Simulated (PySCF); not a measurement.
# Ethyl chloride (C2H5Cl): NMR shifts

Wanted: the NMR shifts of Ethyl chloride (C2H5Cl) (`CCCl`), by calculation.

Programs: PySCF 2.14.0, with density-fitted response routines of our own. Each step states its level of theory. These are calculated values for one molecule in the gas phase, unless marked as measured. Atoms are numbered from 0 throughout.

## 1. The molecule as given

8 atoms, charge 0, multiplicity 1; geometry from: GFN2-xTB.

Bonds of the start (Å): C0–C1 1.51, C1–Cl2 1.79, C0–H3 1.09, C0–H4 1.09, C0–H5 1.09, C1–H6 1.09, C1–H7 1.09.

## 2. Nuclear shieldings: PBE0/pcSseg-1

What the job is given:

```
{"job": {"kind": "nmr", "xc": "PBE0", "basis": "pcSseg-1"}, "charge": 0, "multiplicity": 1}
C     -0.796986     0.041376    -0.042231
C      0.699432    -0.191177    -0.016036
Cl     1.559180     1.295443     0.483938
H     -1.156363     0.328988     0.942472
H     -1.051153     0.828643    -0.747576
H     -1.298248    -0.875567    -0.345049
H      1.081254    -0.454223    -1.002315
H      0.971943    -0.964070     0.702232
```

With the program's defaults for keys left out, this is: GIAO PBE0/pcSseg-1 NMR shielding, non-relativistic, gas phase.

What will the session give for the following? 13C shifts against TMS (PBE0/pcSseg-1); 1H shifts against TMS (PBE0/pcSseg-1, means over atoms taken as alike); 35Cl shifts against HCl (PBE0/pcSseg-1). Wanted: 13C shifts against TMS; 1H shifts against TMS; 35Cl shifts against HCl.

The runs gave:

```
                                                              quantity                                                                   value
                                13C shifts against TMS (PBE0/pcSseg-1)                                                          46.7, 21.6 ppm
1H shifts against TMS (PBE0/pcSseg-1, means over atoms taken as alike)                                                          3.61, 1.43 ppm
                               35Cl shifts against HCl (PBE0/pcSseg-1)                                                                 107 ppm
                              measured, and computed on the same scale  C1 δ 39.9, 46.7; C0 δ 18.9, 21.6; H6 δ 3.47, 3.61; H3 δ 1.33, 1.43 ppm
```

In words: The most deshielded carbon is C1 (sp3 CH2 bonded to Cl), at 46.7 ppm: deshielded by the electronegative neighbour. H6, H7 (mean) (hydrogen on an sp3 CH2 bonded to Cl) lies farthest downfield among hydrogen, at 3.61 ppm; its carbon carries Cl, hence the downfield position. At PBE0/pcSseg-1: Shielding is most anisotropic at Cl2 (span 429 ppm, paramagnetic term -303 ppm). 2 measured 13C shifts can be compared: mean absolute error 4.8 ppm, mean signed error +4.8 ppm. 2 measured 1H shifts can be compared: mean absolute error 0.12 ppm, mean signed error +0.12 ppm. Vibration, temperature and solvent are missing from the calculation, so part of the miss against the measured shifts is not the functional's.

**Sources of the measured values.**

From Pretsch, Buehlmann, Badertscher, Structure Determination of Organic Compounds, 4th ed. (2009), for a solution: 13C shift of C1 against TMS 39.9 ppm; 13C shift of C0 against TMS 18.9 ppm; 1H shift of H6, H7 against TMS 3.47 ppm; 1H shift of H3, H4, H5 against TMS 1.33 ppm.

The PBE0/pcSseg-1 NMR shielding run behind this (8 atoms in its input) needed 3.2 s on one thread (processor not recorded).
